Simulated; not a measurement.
**Data sheet: IrO$_{2}$ (DFT)**

IrO2:
```xyz
6
Lattice="4.4868 0.0000 0.0000 0.0000 4.4868 0.0000 0.0000 0.0000 3.1624" Properties=species:S:1:pos:R:3 pbc="T T T"
Ir     2.2434     2.2434     1.5812
Ir     0.0000     0.0000     0.0000
O      3.1017     3.1017     0.0000
O      1.3852     1.3852     0.0000
O      3.6286     0.8583     1.5812
O      0.8583     3.6286     1.5812
```

Space group P4_2/mnm (No. 136), rutile; conventional cell a = b = 4.4868 Å, c = 3.1624 Å, α = β = γ = 90.00°.

Method: r²SCAN in a plane-wave PAW code. Structure relaxed to zero pressure with the same functional. Other levels are named where they apply.

Cell and energy:

- Volume per atom: 10.61 Å³
- Density: 11.70 g/cm³
- Formation energy from the elements (no fitted shifts): -0.92 eV/atom

Electronic structure:

* **Electronic character**: metallic (no gap)
* **Density of states at the Fermi level**: 0.48 states/eV per atom (mean over ±0.08 eV)
* **Gap with spin–orbit coupling**: none (metallic)

Mechanics:

Bulk modulus (Birch–Murnaghan fit): 2900 kbar
Pressure derivative B′: 4.6

Phonons:

Highest zone-centre frequency: 753 cm^-1
Zone-centre stability: no imaginary mode at Γ

Charges:

Bader charges: Ir +1.85, O -0.93 e

Measured values beside these (the calculation is for a static lattice, so differences also hold thermal and zero-point effects unless the basis says static lattice):

| quantity | measured | r²SCAN | basis and source |
|---|---|---|---|
| a (Å) | 4.505 | 4.487 | room temperature; as given in Zenji Hiroi, Progress in Solid State Chemistry (2015), arXiv:1503.02262 |
| c (Å) | 3.159 | 3.162 | room temperature; as given in Zenji Hiroi, Progress in Solid State Chemistry (2015), arXiv:1503.02262 |
| ΔH_f (eV/atom) | -0.84 | -0.92 | room temperature; 298 K; sources disagree; as given in arXiv:1811.08952 |

The cell was relaxed with r²SCAN under the symmetry of its start. The run is not spin-polarised. As this level gives no gap, phonon frequencies hold no LO–TO term and depend on the k-mesh and smearing (Fermi–Dirac, 0.1 eV here). The references are the lowest solids computed at this level, not always the standard phases (solids in place of the gases). Spin–orbit coupling is left out wherever it is not named.

Potentials: the earlier of the program's two PAW sets. The files were generated under PBE; for other functionals the program regenerates the frozen cores, and for LDA and PBEsol the local potential too.
